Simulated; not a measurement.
**Property card for SiNi₃**

SiNi3:
Space group Pm-3m (No. 221); a = b = c = 3.461 Å, α = β = γ = 90.00°

```json
[
 {"atom": "Si", "site": "1a", "symmetry": "m-3m", "x": "0.0000", "y": "0.0000", "z": "0.0000"},
 {"atom": "Ni", "site": "3c", "symmetry": "4/mm.m", "x": "0.0000", "y": "0.5000", "z": "0.5000"}
]
```

Space group Pm-3m (No. 221), Cu3Au type; conventional cell a = b = c = 3.4610 Å, α = β = γ = 90.00°.

Method: plane-wave PAW PBEsol. The cell and atoms are relaxed at this level. Other levels are named where they apply.

Cell and energy:

Volume per atom: 10.36 Å³
Density: 8.18 g/cm³
Formation energy from the elements (no fitted shifts): -529 meV/atom

Electronic structure:

Electronic character: metallic (no gap)
Density of states at the Fermi level: 0.51 states/eV per atom (mean over ±0.08 eV)

Mechanics:

- Bulk modulus (Birch–Murnaghan fit) = 240 GPa
- Pressure derivative B′ = 4.7
- Elastic constants (relaxed ions, GPa) = C11 = 360, C12 = 181, C44 = 148
- Mechanical stability = stable (all eigenvalues of C positive)
- Hill bulk and shear moduli = 240 and 121 GPa
- Young's modulus = 311 GPa
- Poisson's ratio = 0.28
- Debye temperature from the elastic constants = 585 K

Phonons:

- Highest zone-centre frequency: 337 cm⁻¹
- Zone-centre stability: no imaginary mode at Γ

Measured values beside these (the calculation is for a static lattice, so differences also hold thermal and zero-point effects unless the basis says static lattice):

| quantity | measured | PBEsol | basis and source |
|---|---|---|---|
| a (Å) | 3.510 | 3.461 | temperature not stated; as given in Metallic Nickel Silicides: Experiments and Theory for NiSi and First Principles Calculations for Other Phases, arXiv:1602.05840 |

The cell was relaxed with PBEsol under the symmetry of its start. No spin polarisation was allowed. As this level gives no gap, shear constants depend on the k-mesh and smearing (Fermi–Dirac, 0.1 eV here). As this level gives no gap, phonon frequencies hold no LO–TO term and depend on the k-mesh and smearing (Fermi–Dirac, 0.1 eV here). The references are the lowest solids computed at this level, not always the standard phases.

Potentials: the later of the program's two PAW sets.
